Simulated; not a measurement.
**SiNH (singlet): PBE0, B3LYP over a scan of the distance Si1–H3, 6-31G**

How well do these functionals follow the top wave-function level for SiNH (singlet) over a scan of the distance Si1–H3?

Method: 6-31G, all electrons in the functionals; program: unnamed code, Gaussian basis.

Plan: PBE0, B3LYP, at 1.197 Å; 1.362 Å; 1.487 Å; 1.624 Å; 1.779 Å; 2.101 Å; 2.424 Å; 2.729 Å; 3.199 Å; 4.047 Å; 4.977 Å.

19 further runs of the same task are left out: 2 for a known fault of the program, 10 that didn't finish, 7 set aside as unsound or not needed.

## Step 1: What is computed

The geometry derives from a PBE0/def2-TZVP stationary point (not a proven minimum). One bond is set to the value named and the two fragments are kept rigid.

3 atoms, charge 0, spin multiplicity 1.

Atoms are counted from 1 here; the program's logs count them from 0.

Bond lengths: Si1–N2 1.557 Å, Si1–H3 1.487 Å. Angles: N2–Si1–H3 180.0°.

As a file:

```xyz
3

Si    0.0000    0.0000    0.0233
N     0.0000    0.0000   -1.5337
H     0.0000    0.0000    1.5104
```

No dispersion term is added. B3LYP takes the VWN-RPA correlation.

The geometry shown and the zero of energy belong to the point 1.487 Å. The yardstick, FCI, and other wave-function levels (R restricted, U unrestricted, valence and pair active spaces) come from earlier runs.

## Step 2: PBE0, 1.197 Å

The input, in.yaml:

```yaml
crystal:
  periodic: [false, false, false]
  atoms:
    - {symbol: Si, position_ang: [0.000000, 0.000000, 0.119978]}
    - {symbol: N, position_ang: [0.000000, 0.000000, -1.436957]}
    - {symbol: H, position_ang: [0.000000, 0.000000, 1.316978]}
basis:
  gaussian: {orbitals: 6-31G}
magnetization: {spin_polarized: true, initial_magnetization: 0}
hamiltonian: {xc: {name: PBE0}}
output: {forces: true, orbitals: {seedname: orbitals}}
```

Run with:

```sh
$ dft run in.yaml --threads 1 --pin off --events-out ev --progress --plain --max-ram 2393MiB
```

Log, shortened:

```text
Functional definition: PBE0
  name "PBE0"
  cite "Adamo & Barone, J. Chem. Phys. 110, 6158 (1999) doi:10.1063/1.478522"
  cite "Perdew, Burke & Ernzerhof, Phys. Rev. Lett. 77, 3865 (1996) doi:10.1103/PhysRevLett.77.3865"
  parent pbe
[...]
304 factors; integrals over basis functions are off by at most 9.3e-5 eV
[...]
mean field -9371.90764610 eV, -344.4112534869 hartree, gradient 1.4e-5 eV, S^2 0.000000; 1 other end points of the search recorded, 0 dependent functions left out
[...]
reference -9371.90766668 eV, -344.4112542434 hartree; 11, 11 occupied and 13, 13 virtual orbitals, 304 factors
Total energy: -9371.90766668 eV, -344.4112542434 hartree
Atom 0 at     0.000000     0.000000     0.119978 Å, force     0.000000    -0.000000    -7.679712 eV/Å
Atom 1 at     0.000000     0.000000    -1.436957 Å, force    -0.000000    -0.000000    -2.736578 eV/Å
Atom 2 at     0.000000     0.000000     1.316978 Å, force    -0.000000     0.000000    10.416290 eV/Å
Dipole moment:    -0.000000     0.000000     0.920077 e Å
```

It took 0.99 s on 1 thread of Arm Neoverse V1, shared host.

From the report: ⟨S²⟩ of the determinant 0.000 (pure singlet: 0.00).

## Step 3: PBE0, 1.362 Å

The input, in.yaml:

```yaml
crystal:
  periodic: [false, false, false]
  atoms:
    - {symbol: Si, position_ang: [0.000000, 0.000000, 0.064978]}
    - {symbol: N, position_ang: [0.000000, 0.000000, -1.491957]}
    - {symbol: H, position_ang: [0.000000, 0.000000, 1.426978]}
basis:
  gaussian: {orbitals: 6-31G}
magnetization: {spin_polarized: true, initial_magnetization: 0}
hamiltonian: {xc: {name: PBE0}}
output: {orbitals: {seedname: orbitals}}
```

Launched as before.

Log, shortened:

```text
Functional definition: PBE0
  name "PBE0"
  cite "Adamo & Barone, J. Chem. Phys. 110, 6158 (1999) doi:10.1063/1.478522"
  cite "Perdew, Burke & Ernzerhof, Phys. Rev. Lett. 77, 3865 (1996) doi:10.1103/PhysRevLett.77.3865"
  parent pbe
[...]
305 factors; integrals over basis functions are off by at most 1.3e-4 eV
[...]
mean field -9372.95336927 eV, -344.4496831048 hartree, gradient 1.5e-5 eV, S^2 0.000000; 1 other end points of the search recorded, 0 dependent functions left out
reference -9372.95338933 eV, -344.4496838419 hartree; 11, 11 occupied and 13, 13 virtual orbitals, 305 factors
Total energy: -9372.95338933 eV, -344.4496838419 hartree
```

Wall time 0.78 s (1 thread of Arm Neoverse V1, shared host).

From the report: ⟨S²⟩ of the determinant 0.000 (pure singlet: 0.00).

## Step 4: PBE0, 1.487 Å

The input, in.yaml:

```yaml
crystal:
  periodic: [false, false, false]
  atoms:
    - {symbol: Si, position_ang: [0.000000, 0.000000, 0.023261]}
    - {symbol: N, position_ang: [0.000000, 0.000000, -1.533674]}
    - {symbol: H, position_ang: [0.000000, 0.000000, 1.510413]}
basis:
  gaussian: {orbitals: 6-31G}
magnetization: {spin_polarized: true, initial_magnetization: 0}
hamiltonian: {xc: {name: PBE0}}
output: {orbitals: {seedname: orbitals}}
```

Same command.

Log, shortened:

```text
Functional definition: PBE0
  name "PBE0"
  cite "Adamo & Barone, J. Chem. Phys. 110, 6158 (1999) doi:10.1063/1.478522"
  cite "Perdew, Burke & Ernzerhof, Phys. Rev. Lett. 77, 3865 (1996) doi:10.1103/PhysRevLett.77.3865"
  parent pbe
[...]
305 factors; integrals over basis functions are off by at most 1.5e-4 eV
[...]
mean field -9373.13466963 eV, -344.4563457699 hartree, gradient 2.6e-6 eV, S^2 0.000000; 1 other end points of the search recorded, 0 dependent functions left out
reference -9373.13468936 eV, -344.4563464950 hartree; 11, 11 occupied and 13, 13 virtual orbitals, 305 factors
Total energy: -9373.13468936 eV, -344.4563464950 hartree
```

Wall time 0.93 s (1 thread of Arm Neoverse V1, shared host).

From the report: ⟨S²⟩ of the determinant 0.000 (pure singlet: 0.00).

## Step 5: PBE0, 1.624 Å

The input, in.yaml:

```yaml
crystal:
  periodic: [false, false, false]
  atoms:
    - {symbol: Si, position_ang: [0.000000, 0.000000, -0.022355]}
    - {symbol: N, position_ang: [0.000000, 0.000000, -1.579290]}
    - {symbol: H, position_ang: [0.000000, 0.000000, 1.601645]}
basis:
  gaussian: {orbitals: 6-31G}
magnetization: {spin_polarized: true, initial_magnetization: 0}
hamiltonian: {xc: {name: PBE0}}
output: {orbitals: {seedname: orbitals}}
```

Same command.

Log, shortened:

```text
Functional definition: PBE0
  name "PBE0"
  cite "Adamo & Barone, J. Chem. Phys. 110, 6158 (1999) doi:10.1063/1.478522"
  cite "Perdew, Burke & Ernzerhof, Phys. Rev. Lett. 77, 3865 (1996) doi:10.1103/PhysRevLett.77.3865"
  parent pbe
[...]
305 factors; integrals over basis functions are off by at most 1.6e-4 eV
[...]
mean field -9373.00769872 eV, -344.4516796753 hartree, gradient 1.3e-5 eV, S^2 0.000000; 1 other end points of the search recorded, 0 dependent functions left out
reference -9373.00771881 eV, -344.4516804136 hartree; 11, 11 occupied and 13, 13 virtual orbitals, 305 factors
Total energy: -9373.00771881 eV, -344.4516804136 hartree
```

It took 0.81 s on 1 thread of Arm Neoverse V1, shared host.

From the report: ⟨S²⟩ of the determinant 0.000 (pure singlet: 0.00).

From 1.487 Å: +2.9 kcal/mol.

## Step 6: PBE0, 1.779 Å

The input, in.yaml:

```yaml
crystal:
  periodic: [false, false, false]
  atoms:
    - {symbol: Si, position_ang: [0.000000, 0.000000, -0.074022]}
    - {symbol: N, position_ang: [0.000000, 0.000000, -1.630957]}
    - {symbol: H, position_ang: [0.000000, 0.000000, 1.704978]}
basis:
  gaussian: {orbitals: 6-31G}
magnetization: {spin_polarized: true, initial_magnetization: 0}
hamiltonian: {xc: {name: PBE0}}
output: {orbitals: {seedname: orbitals}}
```

Same command.

Log, shortened:

```text
Functional definition: PBE0
  name "PBE0"
  cite "Adamo & Barone, J. Chem. Phys. 110, 6158 (1999) doi:10.1063/1.478522"
  cite "Perdew, Burke & Ernzerhof, Phys. Rev. Lett. 77, 3865 (1996) doi:10.1103/PhysRevLett.77.3865"
  parent pbe
[...]
305 factors; integrals over basis functions are off by at most 1.5e-4 eV
[...]
mean field -9372.65044821 eV, -344.4385509609 hartree, gradient 2.0e-5 eV, S^2 0.000000; 1 other end points of the search recorded, 0 dependent functions left out
reference -9372.65046870 eV, -344.4385517141 hartree; 11, 11 occupied and 13, 13 virtual orbitals, 305 factors
Total energy: -9372.65046870 eV, -344.4385517141 hartree
```

Wall time 0.93 s (1 thread of Arm Neoverse V1, shared host).

From the report: ⟨S²⟩ of the determinant 0.000 (pure singlet: 0.00).

From 1.487 Å: +11.2 kcal/mol.

The fields below are evaluated on a grid from the run's orbitals.

Frontier orbitals at PBE0/6-31G (alpha spin), with the share of their density that lies nearest to each atom:

| orbital | energy (eV) | lies on |
| --- | --- | --- |
| HOMO | -8.06 | N2 66 %; Si1 32 % |
| LUMO | -2.89 | H3 38 %; Si1 37 %; N2 25 % |

ELF in a plane through or near 3 of the atoms.

Ten even steps from '0' (0.00) to '9' (1.00):
```
0000000000000000000000000000
0000000000001110000000000000
0000000001122322100000000000
0000001122234543211100000000
0000012333345654322221000000
0000024555567766555676410000
0000246776677666778999840000
0001367887773114789999982000
0001478866741521799999994000
0001478733734871699999995000
0001478743734871699999995000
0001478866741631799999994000
0001367887763114789999982000
0000246776677556778999840000
0000024555567766555676310000
0000002233345654322221000000
0000001122234543211100000000
0000000001112322100000000000
0000000000001110000000000000
0000000000000000000000000000
```
The map spans 8.6 Å across and 5.2 Å up, centred on the molecule. Atoms in the plane (x, y in Å): Si1 (-0.1, 0.0), N2 (-1.6, 0.0), H3 (1.7, 0.0).

log10 of the density (e/Å³) in the same plane.

Ten even steps from ' ' (-4.0) to '@' (1.7):
```
                ........::::::::......                  
            ....::::::::::::::::::::......              
        ....::::------------------::::::......          
      ....::------==============------::::::....        
      ..::----======================------::::..        
      ::----====++++++++++++++++++======----::::..      
    ..::--==++++************++++++++++======--::::      
    ..--==++****####**************++++++++====--::..    
    ..--==++**########**##%%%%**********++++==--::..    
    ::--==++**##%%%%######@@@@##**********++==--::..    
    ::--==++**##%%%%####%%@@@@##******##**++==--::..    
    ..--==++**########**##%%##**********++++==--::..    
    ..--==++****####**************++++++++====--::..    
    ..::--==++++************++++++++++======--::::      
      ::----====++++++++++++++++========----::::..      
      ..::----======================------::::..        
      ..::::------==============--------::::....        
        ....::::------------------::::::......          
            ....::::::::::::::::::::......              
                ........::::::........                  
```
The map spans 8.6 Å across and 5.2 Å up, centred on the molecule. Atoms in the plane (x, y in Å): Si1 (-0.1, 0.0), N2 (-1.6, 0.0), H3 (1.7, 0.0).

On the surface of density 0.002 e/bohr³ the electrostatic potential runs from -1.94 V near N2 to 1.57 V near Si1.

## Step 7: PBE0, 2.101 Å

The input, in.yaml:

```yaml
crystal:
  periodic: [false, false, false]
  atoms:
    - {symbol: Si, position_ang: [0.000000, 0.000000, -0.181355]}
    - {symbol: N, position_ang: [0.000000, 0.000000, -1.738290]}
    - {symbol: H, position_ang: [0.000000, 0.000000, 1.919645]}
basis:
  gaussian: {orbitals: 6-31G}
magnetization: {spin_polarized: true, initial_magnetization: 0}
hamiltonian: {xc: {name: PBE0}}
output: {orbitals: {seedname: orbitals}}
```

Launched as before.

Log, shortened:

```text
Functional definition: PBE0
  name "PBE0"
  cite "Adamo & Barone, J. Chem. Phys. 110, 6158 (1999) doi:10.1063/1.478522"
  cite "Perdew, Burke & Ernzerhof, Phys. Rev. Lett. 77, 3865 (1996) doi:10.1103/PhysRevLett.77.3865"
  parent pbe
[...]
305 factors; integrals over basis functions are off by at most 1.6e-4 eV
[...]
mean field -9371.68121481 eV, -344.4029322905 hartree, gradient 4.8e-7 eV, S^2 0.000000; 3 other end points of the search recorded, 0 dependent functions left out
reference -9371.68123497 eV, -344.4029330314 hartree; 11, 11 occupied and 13, 13 virtual orbitals, 305 factors
Total energy: -9371.68123497 eV, -344.4029330314 hartree
```

It took 1.1 s on 1 thread of Arm Neoverse V1, shared host.

From the report: ⟨S²⟩ of the determinant 0.000 (pure singlet: 0.00).

From 1.487 Å: +33.5 kcal/mol.

Orbitals, density, ELF and potential are computed afterwards from the orbital file.

Frontier orbitals at PBE0/6-31G (alpha spin), with the share of their density that lies nearest to each atom:

| orbital | energy (eV) | lies on |
| --- | --- | --- |
| HOMO | -8.16 | N2 68 %; Si1 31 % |
| LUMO | -4.02 | H3 44 %; Si1 32 %; N2 24 % |

ELF in a plane through or near 3 of the atoms.

Ten even steps from ' ' (0.00) to '@' (1.00):
```
                                                        
                        ........                        
                    ....::----::..                      
            ....::::::--++++++==::......::..            
            ::--------==******++--::::====--..          
          ..==++++++++**######**++++++%%%%%%++..        
        ..--**####****##******######%%@@@@@@@@++..      
        ::==##%%%%####**..  ..++%%%%@@@@@@@@@@%%--      
        ::++%%%%****##==--++::..%%@@@@@@@@@@@@@@++      
        --**%%**----##::**%%##  %%@@@@@@@@@@@@@@**      
        --**%%**==--##::**####  %%@@@@@@@@@@@@@@**..    
        ::++%%%%++**##--==**::..%%@@@@@@@@@@@@@@++      
        ::==##%%%%####**::..::++%%%%@@@@@@@@@@%%--      
        ..--**####****##**++**######%%@@@@@@@@++..      
          ..==++++++++**######**++++++%%%%%%++..        
            ::--------==******++--::::--==--            
            ....::::::--++++++==::....::::..            
                    ....::----::..                      
                        ......                          
                                                        
```
The map spans 9.0 Å across and 5.2 Å up, centred on the molecule. Atoms in the plane (x, y in Å): Si1 (-0.2, 0.0), N2 (-1.7, 0.0), H3 (1.9, 0.0).

log10 of the density (e/Å³) in the same plane.

Values, 10 rows by 14 columns:
```
-4.0 -4.0 -4.0 -3.8 -3.3 -3.0 -2.8 -2.8 -3.0 -3.3 -3.8 -4.0 -4.0 -4.0
-4.0 -4.0 -3.6 -2.6 -2.2 -2.0 -1.9 -1.9 -2.2 -2.5 -2.8 -3.4 -4.0 -4.0
-4.0 -4.0 -2.8 -1.8 -1.5 -1.3 -1.2 -1.3 -1.6 -1.9 -2.2 -2.7 -3.5 -4.0
-4.0 -3.2 -2.0 -1.0 -0.5 -0.6 -0.6 -0.6 -1.0 -1.1 -1.3 -2.0 -2.8 -4.0
-4.0 -2.8 -1.6 -0.2  0.5  0.1  0.7  0.4 -0.6 -0.5 -0.5 -1.5 -2.4 -3.8
-4.0 -2.7 -1.5  0.0  1.2  0.3  1.5  1.1 -0.5 -0.3 -0.2 -1.4 -2.3 -3.7
-4.0 -3.0 -1.7 -0.5  0.0 -0.2 -0.3 -0.4 -0.7 -0.8 -0.9 -1.7 -2.5 -3.9
-4.0 -3.5 -2.3 -1.4 -1.0 -0.9 -0.9 -0.9 -1.3 -1.5 -1.7 -2.3 -3.1 -4.0
-4.0 -4.0 -3.0 -2.1 -1.7 -1.6 -1.5 -1.5 -1.8 -2.1 -2.4 -2.9 -3.7 -4.0
-4.0 -4.0 -4.0 -3.2 -2.8 -2.5 -2.4 -2.4 -2.6 -2.9 -3.3 -4.0 -4.0 -4.0
```
The map spans 9.0 Å across and 5.2 Å up, centred on the molecule. Atoms in the plane (x, y in Å): Si1 (-0.2, 0.0), N2 (-1.7, 0.0), H3 (1.9, 0.0).

On the surface of density 0.002 e/bohr³ the electrostatic potential runs from -1.75 V near N2 to 1.47 V near Si1.

## Step 8: PBE0, 2.424 Å

The input, in.yaml:

```yaml
crystal:
  periodic: [false, false, false]
  atoms:
    - {symbol: Si, position_ang: [0.000000, 0.000000, -0.289022]}
    - {symbol: N, position_ang: [0.000000, 0.000000, -1.845957]}
    - {symbol: H, position_ang: [0.000000, 0.000000, 2.134978]}
basis:
  gaussian: {orbitals: 6-31G}
magnetization: {spin_polarized: true, initial_magnetization: 0}
hamiltonian: {xc: {name: PBE0}}
output: {orbitals: {seedname: orbitals}}
```

The command is unchanged.

Log, shortened:

```text
Functional definition: PBE0
  name "PBE0"
  cite "Adamo & Barone, J. Chem. Phys. 110, 6158 (1999) doi:10.1063/1.478522"
  cite "Perdew, Burke & Ernzerhof, Phys. Rev. Lett. 77, 3865 (1996) doi:10.1103/PhysRevLett.77.3865"
  parent pbe
[...]
305 factors; integrals over basis functions are off by at most 1.1e-4 eV
[...]
mean field -9371.03056976 eV, -344.3790215259 hartree, gradient 4.6e-5 eV, S^2 0.665736; 6 other end points of the search recorded, 0 dependent functions left out
reference -9371.03059097 eV, -344.3790223053 hartree; 11, 11 occupied and 13, 13 virtual orbitals, 305 factors
Total energy: -9371.03059097 eV, -344.3790223053 hartree
```

Run time: 1.9 s. Hardware: 1 thread of Arm Neoverse V1, shared host.

From the report: ⟨S²⟩ of the determinant 0.666 (pure singlet: 0.00). The determinant is far from a pure spin state, so its energy mixes those of several spin states (harmless only where they are near-degenerate, as at dissociation).

From 1.487 Å: +48.5 kcal/mol.

## Step 9: PBE0, 2.729 Å

The input, in.yaml:

```yaml
crystal:
  periodic: [false, false, false]
  atoms:
    - {symbol: Si, position_ang: [0.000000, 0.000000, -0.390688]}
    - {symbol: N, position_ang: [0.000000, 0.000000, -1.947623]}
    - {symbol: H, position_ang: [0.000000, 0.000000, 2.338312]}
basis:
  gaussian: {orbitals: 6-31G}
magnetization: {spin_polarized: true, initial_magnetization: 0}
hamiltonian: {xc: {name: PBE0}}
output: {orbitals: {seedname: orbitals}}
```

Launched as before.

Log, shortened:

```text
Functional definition: PBE0
  name "PBE0"
  cite "Adamo & Barone, J. Chem. Phys. 110, 6158 (1999) doi:10.1063/1.478522"
  cite "Perdew, Burke & Ernzerhof, Phys. Rev. Lett. 77, 3865 (1996) doi:10.1103/PhysRevLett.77.3865"
  parent pbe
[...]
305 factors; integrals over basis functions are off by at most 1.0e-4 eV
[...]
mean field -9370.79887482 eV, -344.3705068939 hartree, gradient 1.4e-5 eV, S^2 0.889615; 4 other end points of the search recorded, 0 dependent functions left out
reference -9370.79889669 eV, -344.3705076979 hartree; 11, 11 occupied and 13, 13 virtual orbitals, 305 factors
Total energy: -9370.79889669 eV, -344.3705076979 hartree
```

Run time: 1.8 s. Hardware: 1 thread of Arm Neoverse V1, shared host.

From the report: ⟨S²⟩ of the determinant 0.890 (pure singlet: 0.00). The determinant is far from a pure spin state, so its energy mixes those of several spin states (harmless only where they are near-degenerate, as at dissociation).

From 1.487 Å: +53.9 kcal/mol.

## Step 10: PBE0, 3.199 Å

The input, in.yaml:

```yaml
crystal:
  periodic: [false, false, false]
  atoms:
    - {symbol: Si, position_ang: [0.000000, 0.000000, -0.547355]}
    - {symbol: N, position_ang: [0.000000, 0.000000, -2.104290]}
    - {symbol: H, position_ang: [0.000000, 0.000000, 2.651645]}
basis:
  gaussian: {orbitals: 6-31G}
magnetization: {spin_polarized: true, initial_magnetization: 0}
hamiltonian: {xc: {name: PBE0}}
output: {orbitals: {seedname: orbitals}}
```

Launched as before.

Log, shortened:

```text
Functional definition: PBE0
  name "PBE0"
  cite "Adamo & Barone, J. Chem. Phys. 110, 6158 (1999) doi:10.1063/1.478522"
  cite "Perdew, Burke & Ernzerhof, Phys. Rev. Lett. 77, 3865 (1996) doi:10.1103/PhysRevLett.77.3865"
  parent pbe
[...]
305 factors; integrals over basis functions are off by at most 1.6e-4 eV
[...]
mean field -9370.67856316 eV, -344.3660855219 hartree, gradient 2.1e-5 eV, S^2 0.994076; 5 other end points of the search recorded, 0 dependent functions left out
reference -9370.67858620 eV, -344.3660863687 hartree; 11, 11 occupied and 13, 13 virtual orbitals, 305 factors
Total energy: -9370.67858620 eV, -344.3660863687 hartree
```

Wall time 2.2 s (1 thread of Arm Neoverse V1, shared host).

From the report: ⟨S²⟩ of the determinant 0.994 (pure singlet: 0.00). The determinant is far from a pure spin state, so its energy mixes those of several spin states (harmless only where they are near-degenerate, as at dissociation).

From 1.487 Å: +56.6 kcal/mol.

## Step 11: PBE0, 4.047 Å

The input, in.yaml:

```yaml
crystal:
  periodic: [false, false, false]
  atoms:
    - {symbol: Si, position_ang: [0.000000, 0.000000, -0.830022]}
    - {symbol: N, position_ang: [0.000000, 0.000000, -2.386957]}
    - {symbol: H, position_ang: [0.000000, 0.000000, 3.216978]}
basis:
  gaussian: {orbitals: 6-31G}
magnetization: {spin_polarized: true, initial_magnetization: 0}
hamiltonian: {xc: {name: PBE0}}
output: {forces: true, orbitals: {seedname: orbitals}}
```

The command is unchanged.

Log:

```text
Functional definition: PBE0
  name "PBE0"
  cite "Adamo & Barone, J. Chem. Phys. 110, 6158 (1999) doi:10.1063/1.478522"
  cite "Perdew, Burke & Ernzerhof, Phys. Rev. Lett. 77, 3865 (1996) doi:10.1103/PhysRevLett.77.3865"
  parent pbe
  parameter a = 0.25
  parameter kappa = 0.804
  parameter beta = 0.06672455060314922
  exchange = (1 - a)*pbe_x(kappa = kappa, mu = beta*pi^2/3) + a*exact_x
  correlation = pbe_c(beta = beta)
306 factors; integrals over basis functions are off by at most 1.0e-4 eV
mean field evaluation 1: about -9345.6880 eV, gradient 5.7e1 eV
mean field evaluation 2: about -9228.7084 eV, gradient 9.9e1 eV
mean field evaluation 4: about -9364.3206 eV, gradient 2.8e1 eV
mean field evaluation 8: about -9363.7671 eV, gradient 1.7e1 eV
mean field evaluation 16: about -9368.4113 eV, gradient 1.5e-3 eV
mean field evaluation 32: about -9370.6228 eV, gradient 6.3e-1 eV
mean field evaluation 64: about -9370.6300 eV, gradient 2.4e-5 eV
mean field -9370.63003708 eV, -344.3643022214 hartree, gradient 2.5e-5 eV, S^2 1.026081; 6 other end points of the search recorded, 0 dependent functions left out
the calculation of the forces begins
reference -9370.63006233 eV, -344.3643031495 hartree; 11, 11 occupied and 13, 13 virtual orbitals, 306 factors
Total energy: -9370.63006233 eV, -344.3643031495 hartree
Atom 0 at     0.000000     0.000000    -0.830022 Å, force     0.000000    -0.000000     3.434510 eV/Å
Atom 1 at     0.000000     0.000000    -2.386957 Å, force    -0.000000     0.000000    -3.412686 eV/Å
Atom 2 at     0.000000     0.000000     3.216978 Å, force    -0.000000     0.000000    -0.021824 eV/Å
Dipole moment:    -0.000000    -0.000000     0.490945 e Å
```

Wall time 2.4 s (1 thread of Arm Neoverse V1, shared host).

From the report: ⟨S²⟩ of the determinant 1.026 (pure singlet: 0.00). The determinant is far from a pure spin state, so its energy mixes those of several spin states (harmless only where they are near-degenerate, as at dissociation).

From 1.487 Å: +57.8 kcal/mol.

(Part 1 of 2 ends here.)
